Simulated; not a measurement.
# H2S (singlet): inputs that go wrong at distance S1–H3 = 1.096 Å

2 inputs are run for H2S (singlet) as typed; the log has to tell whether the result can be used and what must change.

Method: the settings change from run to run; program: unnamed code, Gaussian basis.

14 further runs of the same task are left out: 9 that didn't finish, 5 set aside as unsound or not needed. Runs told in other sessions of the task aren't counted.

### 1 The geometry

The geometry derives from a PBE0/def2-TZVP stationary point (not a proven minimum). One bond is set to the value named and the two fragments are kept rigid.

3 atoms, charge 0, spin multiplicity 1.

Atoms are counted from 1 here; the program's logs count them from 0.

Bond lengths: S1–H2 1.341 Å, S1–H3 1.096 Å. Angles: H2–S1–H3 92.3°.

### 2 Try 1

in.yaml reads:

```yaml
crystal:
  periodic: [false, false, false]
  atoms:
    - {symbol: S, position_ang: [0.000000, -0.094362, 0.009881]}
    - {symbol: H, position_ang: [0.000000, 1.661454, -1.817840]}
    - {symbol: H, position_ang: [0.000000, 1.340453, 1.503470]}
basis:
  gaussian: {orbitals: 6-31G}
hamiltonian: {pseudopotentials: {relativity: none}}
correlation: {method: sc_nevpt2, electrons: all, active_space: {window: {electrons: 6, orbitals: 5}, states: [{multiplicity: 1, weights: [1, 1]}], root: 1}}
scf: {lower_state_search: off}
output: {forces: true}
```

Run with:

```bash
$ dft run in.yaml --threads 1 --pin off --events-out ev --progress --plain --max-ram 2393MiB
```

Standard output:

```text
Functional definition: HF
  name "HF"
  cite "Fock, Z. Phys. 61, 126 (1930) doi:10.1007/BF01340294"
  parent pbe
  exchange = exact_x
  correlation = 0
these checks for a lower state are left out or cut short: stability, starts, cluster_reference, orbital_swaps, neighbouring_geometries, increment
334 factors; integrals over basis functions are off by at most 1.1e-7 eV
mean field evaluation 1: about -10838.4823 eV, gradient 1.7e1 eV
mean field evaluation 2: about -10838.4815 eV, gradient 1.7e1 eV
mean field evaluation 4: about -10840.5303 eV, gradient 2.4e0 eV
mean field evaluation 8: about -10840.5596 eV, gradient 2.4e-4 eV
mean field -10840.55957842 eV, -398.3832165116 hartree, gradient 1.1e-6 eV, S^2 0.000000; 0 other end points of the search recorded, 0 dependent functions left out
reference -10840.55957842 eV, -398.3832165116 hartree; 9, 9 occupied and 8, 8 virtual orbitals, 334 factors
state -10844.31325066 eV, -398.5211614223 hartree
state -10843.58866819 eV, -398.4945335077 hartree
state -10844.31325066 eV, -398.5211614223 hartree; corrected -10845.00253519 eV, -398.5464921614 hartree
state -10843.58866819 eV, -398.4945335077 hartree; corrected -10844.24212604 eV, -398.5185476407 hartree
the calculation of the forces begins
Total energy: -10844.24212604 eV, -398.5185476407 hartree
Atom 0 at     0.000000    -0.094362     0.009881 Å, force     0.000000     1.202540     2.174012 eV/Å
Atom 1 at     0.000000     1.661454    -1.817840 Å, force     0.000000     0.443737    -0.469103 eV/Å
Atom 2 at     0.000000     1.340453     1.503470 Å, force    -0.000000    -1.646277    -1.704910 eV/Å
Dipole moment:     0.000000     0.059943     0.090518 e Å
Checks for a lower state left out: stability, starts, cluster_reference, orbital_swaps, neighbouring_geometries, increment
```

Run time: 0.27 s. Hardware: 1 thread of Arm Neoverse V1, shared host.

Diagnosis: The run converged, which proves nothing about the input. The coordinates are scaled by the bohr-ångström factor. The shortest distance is 2.07 Å, against 1.10 Å in the geometry of step 1. Its energy belongs to another geometry. To mend it, restore the coordinates in ångström.

### 3 Try 2

in.yaml reads:

```yaml
crystal:
  periodic: [false, false, false]
  atoms:
    - {symbol: S, position_ang: [0.000000, -0.049935, 0.005229]}
    - {symbol: H, position_ang: [0.000000, 0.879216, -0.961973]}
    - {symbol: H, position_ang: [0.000000, 0.709347, 0.795613]}
basis:
  gaussian: {orbitals: 6-31G}
correlation: {active_space: {window: {electrons: 2, orbitals: 2}, states: [{multiplicity: 1, irrep: 12, weights: [1]}]}}
```

Same command.

Standard output:

```text
Functional definition: HF
  name "HF"
  cite "Fock, Z. Phys. 61, 126 (1930) doi:10.1007/BF01340294"
  parent pbe
  exchange = exact_x
  correlation = 0
the irreps are read with x along [0.000, 1.000, 0.000], y along [0.000, 0.000, 1.000] and z along [1.000, 0.000, 0.000] of the geometry given
334 factors; integrals over basis functions are off by at most 5.8e-8 eV
mean field evaluation 1: about -10845.1126 eV, gradient 1.3e1 eV
mean field evaluation 2: about -10845.1133 eV, gradient 1.3e1 eV
mean field evaluation 4: about -10845.7618 eV, gradient 5.5e-1 eV
mean field evaluation 8: about -10845.7631 eV, gradient 1.8e-6 eV
mean field -10845.76307478 eV, -398.5744414759 hartree, gradient 1.6e-6 eV, S^2 0.000000; 0 other end points of the search recorded, 0 dependent functions left out
reference -10845.76307478 eV, -398.5744414759 hartree; 9, 9 occupied and 8, 8 virtual orbitals, 334 factors
Error: the irrep 12 is not accepted for these orbitals, which take A', A'', or 1 to 2
```

Run time: 0.12 s. Hardware: 1 thread of Arm Neoverse V1, shared host.

**Diagnosis.** The run stopped with an error. The symmetry label isn't among those of the (sub)group in which the program labels its orbitals. Fix: name an irrep that the log lists.

### 4 How the runs ended

```
try              level                ended                                                                                            cause    time
  1  NEVPT2(6,5)/6-31G            converged                                           the coordinates are scaled by the bohr-ångström factor  0.27 s
  2  CASSCF(2,2)/6-31G  stopped by an error  the symmetry label isn't among those of the (sub)group in which the program labels its orbitals  0.12 s
```

1 converged, 1 stopped by an error. The input that converges on a wrong geometry or spin is the dangerous one: no error points at it, so geometry and ⟨S²⟩ have to be checked.
